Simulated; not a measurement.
# SO+ (quartet): correlated methods under varied settings at distance O1–S2 = 4.409 Å, part 2 of 2

Gaussian basis; the settings change from run to run.

## 5. MRCISD+Q(5,4)/6-31G

in.yaml

```yaml
crystal:
  periodic: [false, false, false]
  atoms:
    - {symbol: O, position_ang: [0.000000, 0.000000, 0.000000]}
    - {symbol: S, position_ang: [0.000000, 0.000000, 4.409000]}
basis:
  gaussian: {orbitals: 6-31G}
total_charge: 1
magnetization: {spin_polarized: false, initial_magnetization: 3}
correlation: {method: fic_mrcisd_q, electrons: outside_noble_gas, active_space: {window: {electrons: 5, orbitals: 4}}}
```

Started as:

```bash
> dft run in.yaml --threads 1 --pin off --events-out ev --progress --plain --max-ram 2393MiB
```

Standard output:

```text
Functional definition: HF
  name "HF"
  cite "Fock, Z. Phys. 61, 126 (1930) doi:10.1007/BF01340294"
  parent pbe
  exchange = exact_x
  correlation = 0
215 factors; integrals over basis functions are off by at most 2.5e-4 eV
mean field evaluation 1: about -12816.8370 eV, gradient 5.1e1 eV
mean field evaluation 2: about -12816.8460 eV, gradient 5.1e1 eV
mean field evaluation 4: about -12816.4777 eV, gradient 5.5e1 eV
mean field evaluation 8: about -12817.3059 eV, gradient 5.2e1 eV
mean field evaluation 16: about -12838.2093 eV, gradient 4.4e-4 eV
mean field evaluation 32: about -12836.4916 eV, gradient 9.1e-4 eV
mean field evaluation 64: about -12838.4135 eV, gradient 4.4e-1 eV
mean field evaluation 96: about -12838.3810 eV, gradient 4.5e-4 eV
mean field evaluation 128: about -12838.4032 eV, gradient 4.1e-2 eV
mean field evaluation 160: about -12838.3346 eV, gradient 2.1e-6 eV
mean field evaluation 192: about -12838.4052 eV, gradient 1.5e-2 eV
mean field evaluation 224: about -12838.3314 eV, gradient 2.3e-2 eV
mean field evaluation 256: about -12836.4916 eV, gradient 1.1e-6 eV
mean field evaluation 288: about -12838.3987 eV, gradient 7.1e-2 eV
mean field evaluation 320: about -12838.3804 eV, gradient 3.2e-1 eV
mean field evaluation 352: about -12838.3290 eV, gradient 5.2e-2 eV
mean field evaluation 384: about -12838.3931 eV, gradient 1.0e-6 eV
mean field evaluation 416: about -12838.3327 eV, gradient 6.2e-1 eV
mean field evaluation 448: about -12838.3346 eV, gradient 3.3e-3 eV
mean field evaluation 480: about -12835.7638 eV, gradient 3.1e1 eV
mean field -12838.40403493 eV, -471.8026461007 hartree, gradient 2.1e-6 eV, S^2 3.750000; 31 other end points of the search recorded, 0 dependent functions left out
reference -12838.40403493 eV, -471.8026461007 hartree; 13, 10 occupied and 9, 12 virtual orbitals, 215 factors
state -12838.40403493 eV, -471.8026461007 hartree
contracted CI cycle   1: correlation 0.00000000 eV, 0.0000000000 hartree, residual 1.30e1 eV
contracted CI cycle   2: correlation -2.24952961 eV, -0.0826686884 hartree, residual 1.92e0 eV
contracted CI cycle   3: correlation -2.31737222 eV, -0.0851618584 hartree, residual 4.67e-1 eV
contracted CI cycle   4: correlation -2.33601885 eV, -0.0858471092 hartree, residual 6.08e-1 eV
contracted CI cycle   5: correlation -2.35533102 eV, -0.0865568183 hartree, residual 3.42e-1 eV
contracted CI cycle   6: correlation -2.35776984 eV, -0.0866464434 hartree, residual 1.30e-1 eV
contracted CI cycle   7: correlation -2.35810686 eV, -0.0866588286 hartree, residual 5.14e-2 eV
contracted CI cycle   8: correlation -2.35822278 eV, -0.0866630886 hartree, residual 4.40e-2 eV
contracted CI cycle   9: correlation -2.35827471 eV, -0.0866649972 hartree, residual 2.44e-2 eV
contracted CI cycle  10: correlation -2.35828538 eV, -0.0866653894 hartree, residual 8.51e-3 eV
contracted CI cycle  11: correlation -2.35828653 eV, -0.0866654314 hartree, residual 2.74e-3 eV
contracted CI cycle  12: correlation -2.35828669 eV, -0.0866654373 hartree, residual 9.56e-4 eV
state -12838.40403493 eV, -471.8026461007 hartree; corrected -12840.95319464 eV, -471.8963259925 hartree
state -12838.20932493 eV, -471.7954906403 hartree
contracted CI cycle   1: correlation 0.00000000 eV, 0.0000000000 hartree, residual 1.37e1 eV
contracted CI cycle   2: correlation -2.36570907 eV, -0.0869382048 hartree, residual 2.43e0 eV
contracted CI cycle   3: correlation -2.48252405 eV, -0.0912310762 hartree, residual 8.16e-1 eV
contracted CI cycle   4: correlation -2.53080078 eV, -0.0930052133 hartree, residual 1.17e0 eV
contracted CI cycle   5: correlation -2.61606544 eV, -0.0961386318 hartree, residual 6.38e-1 eV
contracted CI cycle   6: correlation -2.62339260 eV, -0.0964078999 hartree, residual 1.96e-1 eV
contracted CI cycle   7: correlation -2.62432020 eV, -0.0964419884 hartree, residual 1.16e-1 eV
contracted CI cycle   8: correlation -2.62565265 eV, -0.0964909553 hartree, residual 2.24e-1 eV
contracted CI cycle   9: correlation -2.62801818 eV, -0.0965778867 hartree, residual 2.27e-1 eV
contracted CI cycle  10: correlation -2.62951857 eV, -0.0966330250 hartree, residual 1.35e-1 eV
contracted CI cycle  11: correlation -2.62997751 eV, -0.0966498909 hartree, residual 6.67e-2 eV
contracted CI cycle  12: correlation -2.63006989 eV, -0.0966532856 hartree, residual 2.70e-2 eV
contracted CI cycle  13: correlation -2.63008269 eV, -0.0966537560 hartree, residual 9.93e-3 eV
contracted CI cycle  14: correlation -2.63008498 eV, -0.0966538403 hartree, residual 4.37e-3 eV
contracted CI cycle  15: correlation -2.63008539 eV, -0.0966538554 hartree, residual 2.24e-3 eV
contracted CI cycle  16: correlation -2.63008551 eV, -0.0966538596 hartree, residual 9.82e-4 eV
state -12838.20932493 eV, -471.7954906403 hartree; corrected -12841.17218091 eV, -471.9043735895 hartree
state -12838.20932493 eV, -471.7954906403 hartree; corrected -12841.17218091 eV, -471.9043735895 hartree
state -12836.49158548 eV, -471.7323648798 hartree
contracted CI cycle   1: correlation 0.00000000 eV, 0.0000000000 hartree, residual 1.07e1 eV
contracted CI cycle   2: correlation -1.83818154 eV, -0.0675519255 hartree, residual 1.65e0 eV
contracted CI cycle   3: correlation -1.91837445 eV, -0.0704989608 hartree, residual 1.24e0 eV
contracted CI cycle   4: correlation -2.00076225 eV, -0.0735266566 hartree, residual 1.51e0 eV
contracted CI cycle   5: correlation -1.56198134 eV, -0.0574017556 hartree, residual 1.95e0 eV
contracted CI cycle   6: correlation -1.69908694 eV, -0.0624402935 hartree, residual 1.32e0 eV
contracted CI cycle   7: correlation -1.76932078 eV, -0.0650213394 hartree, residual 1.24e0 eV
contracted CI cycle   8: correlation -1.86988927 eV, -0.0687171634 hartree, residual 9.48e-1 eV
contracted CI cycle   9: correlation -1.89197802 eV, -0.0695289096 hartree, residual 5.55e-1 eV
contracted CI cycle  10: correlation -1.91255870 eV, -0.0702852359 hartree, residual 8.97e-1 eV
contracted CI cycle  11: correlation -1.83873932 eV, -0.0675724237 hartree, residual 1.19e0 eV
contracted CI cycle  12: correlation -1.86276240 eV, -0.0684552555 hartree, residual 3.99e-1 eV
contracted CI cycle  13: correlation -1.86924445 eV, -0.0686934664 hartree, residual 3.60e-1 eV
contracted CI cycle  14: correlation -1.87679027 eV, -0.0689707702 hartree, residual 3.78e-1 eV
contracted CI cycle  15: correlation -1.88370891 eV, -0.0692250256 hartree, residual 3.23e-1 eV
contracted CI cycle  16: correlation -1.88788790 eV, -0.0693786008 hartree, residual 3.51e-1 eV
contracted CI cycle  17: correlation -1.91635601 eV, -0.0704247845 hartree, residual 1.52e0 eV
contracted CI cycle  18: correlation -1.86989918 eV, -0.0687175274 hartree, residual 4.92e-1 eV
contracted CI cycle  19: correlation -1.87549744 eV, -0.0689232596 hartree, residual 2.65e-1 eV
contracted CI cycle  20: correlation -1.88068624 eV, -0.0691139446 hartree, residual 3.00e-1 eV
contracted CI cycle  21: correlation -1.88446067 eV, -0.0692526521 hartree, residual 2.12e-1 eV
contracted CI cycle  22: correlation -1.88608160 eV, -0.0693122203 hartree, residual 1.63e-1 eV
contracted CI cycle  23: correlation -1.88727263 eV, -0.0693559901 hartree, residual 1.73e-1 eV
contracted CI cycle  24: correlation -1.89142924 eV, -0.0695087425 hartree, residual 6.14e-1 eV
contracted CI cycle  25: correlation -1.88348781 eV, -0.0692169004 hartree, residual 2.48e-1 eV
contracted CI cycle  26: correlation -1.88475344 eV, -0.0692634113 hartree, residual 9.66e-2 eV
contracted CI cycle  27: correlation -1.88506356 eV, -0.0692748082 hartree, residual 6.89e-2 eV
contracted CI cycle  28: correlation -1.88521683 eV, -0.0692804407 hartree, residual 5.14e-2 eV
contracted CI cycle  29: correlation -1.88543688 eV, -0.0692885272 hartree, residual 8.64e-2 eV
contracted CI cycle  30: correlation -1.88608501 eV, -0.0693123456 hartree, residual 1.59e-1 eV
contracted CI cycle  31: correlation -1.88433554 eV, -0.0692480538 hartree, residual 2.11e-1 eV
contracted CI cycle  32: correlation -1.88502645 eV, -0.0692734443 hartree, residual 6.28e-2 eV
contracted CI cycle  33: correlation -1.88512828 eV, -0.0692771867 hartree, residual 3.60e-2 eV
contracted CI cycle  34: correlation -1.88517109 eV, -0.0692787596 hartree, residual 2.77e-2 eV
contracted CI cycle  35: correlation -1.88520238 eV, -0.0692799098 hartree, residual 2.83e-2 eV
contracted CI cycle  36: correlation -1.88526888 eV, -0.0692823535 hartree, residual 5.44e-2 eV
contracted CI cycle  37: correlation -1.88455449 eV, -0.0692561000 hartree, residual 2.35e-1 eV
contracted CI cycle  38: correlation -1.88506896 eV, -0.0692750066 hartree, residual 5.00e-2 eV
contracted CI cycle  39: correlation -1.88515319 eV, -0.0692781019 hartree, residual 3.37e-2 eV
contracted CI cycle  40: correlation -1.88519401 eV, -0.0692796021 hartree, residual 2.34e-2 eV
contracted CI cycle  41: correlation -1.88520693 eV, -0.0692800769 hartree, residual 1.01e-2 eV
contracted CI cycle  42: correlation -1.88521184 eV, -0.0692802574 hartree, residual 1.08e-2 eV
contracted CI cycle  43: correlation -1.88523651 eV, -0.0692811640 hartree, residual 4.76e-2 eV
contracted CI cycle  44: correlation -1.88518181 eV, -0.0692791537 hartree, residual 2.66e-2 eV
contracted CI cycle  45: correlation -1.88519522 eV, -0.0692796467 hartree, residual 1.38e-2 eV
contracted CI cycle  46: correlation -1.88520126 eV, -0.0692798684 hartree, residual 9.50e-3 eV
contracted CI cycle  47: correlation -1.88520397 eV, -0.0692799682 hartree, residual 5.47e-3 eV
contracted CI cycle  48: correlation -1.88520491 eV, -0.0692800026 hartree, residual 3.97e-3 eV
contracted CI cycle  49: correlation -1.88520619 eV, -0.0692800496 hartree, residual 7.25e-3 eV
contracted CI cycle  50: correlation -1.88519529 eV, -0.0692796490 hartree, residual 3.10e-2 eV
contracted CI cycle  51: correlation -1.88520250 eV, -0.0692799141 hartree, residual 4.96e-3 eV
contracted CI cycle  52: correlation -1.88520327 eV, -0.0692799422 hartree, residual 2.80e-3 eV
contracted CI cycle  53: correlation -1.88520355 eV, -0.0692799526 hartree, residual 2.16e-3 eV
contracted CI cycle  54: correlation -1.88520388 eV, -0.0692799646 hartree, residual 2.97e-3 eV
contracted CI cycle  55: correlation -1.88520435 eV, -0.0692799821 hartree, residual 3.25e-3 eV
contracted CI cycle  56: correlation -1.88520525 eV, -0.0692800150 hartree, residual 6.68e-3 eV
contracted CI cycle  57: correlation -1.88520173 eV, -0.0692798858 hartree, residual 1.32e-2 eV
contracted CI cycle  58: correlation -1.88520362 eV, -0.0692799553 hartree, residual 2.76e-3 eV
contracted CI cycle  59: correlation -1.88520384 eV, -0.0692799631 hartree, residual 1.46e-3 eV
contracted CI cycle  60: correlation -1.88520391 eV, -0.0692799657 hartree, residual 9.97e-4 eV
contracted CI cycle  61: correlation -1.88520396 eV, -0.0692799678 hartree, residual 1.14e-3 eV
contracted CI cycle  62: correlation -1.88520404 eV, -0.0692799708 hartree, residual 1.40e-3 eV
contracted CI cycle  63: correlation -1.88520441 eV, -0.0692799842 hartree, residual 5.29e-3 eV
contracted CI cycle  64: correlation -1.88520378 eV, -0.0692799609 hartree, residual 2.66e-3 eV
contracted CI cycle  65: correlation -1.88520392 eV, -0.0692799660 hartree, residual 1.01e-3 eV
contracted CI cycle  66: correlation -1.88520394 eV, -0.0692799669 hartree, residual 4.82e-4 eV
contracted CI cycle  67: correlation -1.88520395 eV, -0.0692799672 hartree, residual 3.10e-4 eV
contracted CI cycle  68: correlation -1.88520395 eV, -0.0692799674 hartree, residual 3.99e-4 eV
contracted CI cycle  69: correlation -1.88520398 eV, -0.0692799683 hartree, residual 1.31e-3 eV
contracted CI cycle  70: correlation -1.88520392 eV, -0.0692799664 hartree, residual 7.34e-4 eV
contracted CI cycle  71: correlation -1.88520394 eV, -0.0692799668 hartree, residual 3.04e-4 eV
contracted CI cycle  72: correlation -1.88520394 eV, -0.0692799670 hartree, residual 2.88e-4 eV
contracted CI cycle  73: correlation -1.88520394 eV, -0.0692799671 hartree, residual 2.00e-4 eV
contracted CI cycle  74: correlation -1.88520395 eV, -0.0692799672 hartree, residual 2.04e-4 eV
contracted CI cycle  75: correlation -1.88520395 eV, -0.0692799673 hartree, residual 2.90e-4 eV
contracted CI cycle  76: correlation -1.88520396 eV, -0.0692799678 hartree, residual 1.09e-3 eV
contracted CI cycle  77: correlation -1.88520394 eV, -0.0692799669 hartree, residual 4.73e-4 eV
contracted CI cycle  78: correlation -1.88520394 eV, -0.0692799671 hartree, residual 1.94e-4 eV
contracted CI cycle  79: correlation -1.88520394 eV, -0.0692799671 hartree, residual 1.33e-4 eV
contracted CI cycle  80: correlation -1.88520394 eV, -0.0692799671 hartree, residual 8.01e-5 eV
contracted CI cycle  81: correlation -1.88520395 eV, -0.0692799672 hartree, residual 1.01e-4 eV
contracted CI cycle  82: correlation -1.88520395 eV, -0.0692799672 hartree, residual 1.19e-4 eV
contracted CI cycle  83: correlation -1.88520395 eV, -0.0692799673 hartree, residual 5.15e-4 eV
contracted CI cycle  84: correlation -1.88520394 eV, -0.0692799671 hartree, residual 1.89e-4 eV
contracted CI cycle  85: correlation -1.88520394 eV, -0.0692799671 hartree, residual 7.54e-5 eV
contracted CI cycle  86: correlation -1.88520395 eV, -0.0692799671 hartree, residual 4.82e-5 eV
contracted CI cycle  87: correlation -1.88520395 eV, -0.0692799671 hartree, residual 3.09e-5 eV
state -12836.49158548 eV, -471.7323648798 hartree; corrected -12838.76658398 eV, -471.8159695328 hartree
state -12838.20932493 eV, -471.7954906403 hartree; corrected -12841.17218091 eV, -471.9043735895 hartree
WARN: 1 active orbitals are nearly empty or full. The corrections depend on them more than the energy does, and are more stable in an active space without them
WARN: the results are in doubt because another end's mean lies 0.195 eV lower, and its corrected mean 0.219 eV higher
Total energy: -12841.17218091 eV, -471.9043735895 hartree
In doubt: another end's mean lies 0.195 eV lower, and its corrected mean 0.219 eV higher
```

It took 3.9 s on 1 thread of Arm Neoverse V1, shared host.

From the report: 3 determinants; active occupations 2.00, 1.00, 1.00, 1.00. The program marks this result as in doubt; its last lines say why.

## 6. CCSD on ROHF/def2-SVPD

in.yaml

```yaml
crystal:
  periodic: [false, false, false]
  atoms:
    - {symbol: O, position_ang: [0.000000, 0.000000, 0.000000]}
    - {symbol: S, position_ang: [0.000000, 0.000000, 4.409000]}
basis:
  gaussian: {orbitals: def2-SVPD}
total_charge: 1
magnetization: {spin_polarized: false, initial_magnetization: 3}
hamiltonian: {pseudopotentials: {relativity: none}}
correlation: {method: ccsd, electrons: outside_noble_gas}
```

The command is unchanged.

Standard output, shortened:

```text
Functional definition: HF
  name "HF"
  cite "Fock, Z. Phys. 61, 126 (1930) doi:10.1007/BF01340294"
  parent pbe
[...]
466 factors; integrals over basis functions are off by at most 4.4e-4 eV
[...]
mean field -12833.88497855 eV, -471.6365738420 hartree, gradient 1.1e-9 eV, S^2 3.750000; 28 other end points of the search recorded, 0 dependent functions left out
[...]
determinant -12833.88497855 eV, -471.6365738420 hartree, with singles and doubles -12840.38756160 eV, -471.8755393613 hartree
determinant -12833.87090133 eV, -471.6360565138 hartree, with singles and doubles -12840.43701448 eV, -471.8773567212 hartree
determinant -12833.85431651 eV, -471.6354470328 hartree, with singles and doubles -12840.42764235 eV, -471.8770123020 hartree
determinant -12833.80334946 eV, -471.6335740282 hartree, with singles and doubles -12840.35509415 eV, -471.8743462047 hartree
[...]
determinant -12833.54181730 eV, -471.6239628989 hartree, with singles and doubles -12840.39727404 eV, -471.8758962871 hartree
determinant -12830.15515547 eV, -471.4995053720 hartree, with singles and doubles -12842.28336635 eV, -471.9452089012 hartree
[...]
unrestricted determinant -12836.11518952 eV, -471.7185325835 hartree, S^2 4.7580
6 core orbitals not correlated: weight in the atoms' cores, before any rotation towards them, 1.000 or more for the frozen orbitals, at most 0.000 for the correlated occupied ones
reference -12830.15515547 eV, -471.4995053720 hartree; 7, 4 occupied and 37, 40 virtual orbitals, 466 factors
second order -8.52975564 eV of doubles, -0.16991295 eV of singles
cycle   1  -12.12821390 eV  change   -3.0e-6 eV  update   1.5e-6
[...]
cycle   6  -12.12820839 eV  change   -1.8e-7 eV  update   7.5e-7
WARN: the results are in doubt because among natural orbitals the method converges to other amplitudes
Total energy: -12842.28336386 eV, -471.9452088095 hartree
In doubt: among natural orbitals the method converges to other amplitudes
```

It took 34 s on 1 thread of Arm Neoverse V1, shared host.

From the report: correlation -12.1282 eV; T1 0.404; largest double amplitude 0.99. The program marks this result as in doubt; its last lines say why.

## 7. NEVPT2(5,4)/6-31G

in.yaml

```yaml
crystal:
  periodic: [false, false, false]
  atoms:
    - {symbol: O, position_ang: [0.000000, 0.000000, 0.000000]}
    - {symbol: S, position_ang: [0.000000, 0.000000, 4.409000]}
basis:
  gaussian: {orbitals: 6-31G}
total_charge: 1
magnetization: {spin_polarized: false, initial_magnetization: 3}
correlation: {method: sc_nevpt2, electrons: all, active_space: {window: {electrons: 5, orbitals: 4}, states: [{multiplicity: 4, weights: [0.5, 1, 0.5]}], root: 2}}
accuracy: high
scf: {lower_state_search: off}
output: {forces: true}
```

The command is unchanged.

Standard output, shortened:

```text
Functional definition: HF
  name "HF"
  cite "Fock, Z. Phys. 61, 126 (1930) doi:10.1007/BF01340294"
  parent pbe
[...]
352 factors; integrals over basis functions are off by at most 3.3e-9 eV
[...]
mean field -12838.20934646 eV, -471.7954914317 hartree, gradient 2.5e-8 eV, S^2 3.750000; 0 other end points of the search recorded, 0 dependent functions left out
reference -12838.20934646 eV, -471.7954914317 hartree; 13, 10 occupied and 9, 12 virtual orbitals, 352 factors
state -12835.59921724 eV, -471.6995709518 hartree
state -12835.59762666 eV, -471.6995124993 hartree
state -12831.96380718 eV, -471.5659720965 hartree
state -12835.59921724 eV, -471.6995709518 hartree; corrected -12838.96649152 eV, -471.8233159991 hartree
state -12835.59762666 eV, -471.6995124993 hartree; corrected -12838.96501031 eV, -471.8232615659 hartree
state -12831.96380718 eV, -471.5659720965 hartree; corrected -12853.24749458 eV, -472.3481331819 hartree
an earlier search ended where averaged states of different weights were degenerate, so these states were given the mean of their weights and the orbitals were optimised with it; in the result, neighbours among these states lie up to 1.6e-3 eV apart
[...]
WARN: the results are in doubt because second-order terms overshoot by 2.2e0 eV; their orbitals belong in the active space
Total energy: -12853.24749458 eV, -472.3481331819 hartree
Atom 0 at     0.000000     0.000000     0.000000 Å, force     0.000000    -0.000000    -0.325603 eV/Å
Atom 1 at     0.000000     0.000000     4.409000 Å, force    -0.000000     0.000000     0.325603 eV/Å
Dipole moment:    -0.000000     0.000000   128.939153 e Å
In doubt: second-order terms overshoot by 2.2e0 eV; their orbitals belong in the active space
Checks for a lower state left out: stability, starts, cluster_reference, orbital_swaps, neighbouring_geometries, increment
```

It took 1.6 s on 1 thread of Arm Neoverse V1, shared host.

From the report: 3 determinants; active occupations (of the averaged states) 1.38, 1.38, 1.25, 1.00. The program marks this result as in doubt; its last lines say why.

## 8. All runs side by side

Where basis and cores are those of an earlier FCI/6-31G run (-12843.4898 eV), and the records show the same count of frozen orbitals and kind of state, the miss against it is given; a blank cell means that this couldn't be shown. † marks a result that the program doubts.

| level | correlated | functions | energy (eV) | from FCI (meV) | time |
| --- | --- | --- | --- | --- | --- |
| MRCISD+Q(7,5)/6-31G (mean of several states) | outside noble gas | 22 | -12840.9063 |  | 7 s |
| MP2 on ROHF/6-31G* (beside a point charge) | outside noble gas | 34 | -12844.7037 |  | 2.5 s |
| HF (UHF)/6-31G |  | 22 | -12840.4301 | 3059.8 | 0.75 s |
| MRCISD+Q(5,4)/6-31G † | outside noble gas | 22 | -12841.1722 | 2317.7 | 3.9 s |
| CCSD on ROHF/def2-SVPD † | outside noble gas | 50 | -12842.2834 |  | 34 s |
| NEVPT2(5,4)/6-31G (excited root 2 of an average) † | all | 22 | -12853.2475 |  | 1.6 s |

## 9. Results

What follows sums up all 2 parts.

| quantity | value |
| --- | --- |
| runs | 6 |
| quickest | HF (UHF)/6-31G, 0.75 s |
| slowest | CCSD on ROHF/def2-SVPD †, 34 s |

In words: Total energies in different bases, with other cores or another treatment of relativity can't be set against each other. CCSD on ROHF/def2-SVPD † took 45 times as long as HF (UHF)/6-31G; the jobs differ in more than the method. Hartree-Fock, CASSCF and CASCI lack dynamic correlation by design.
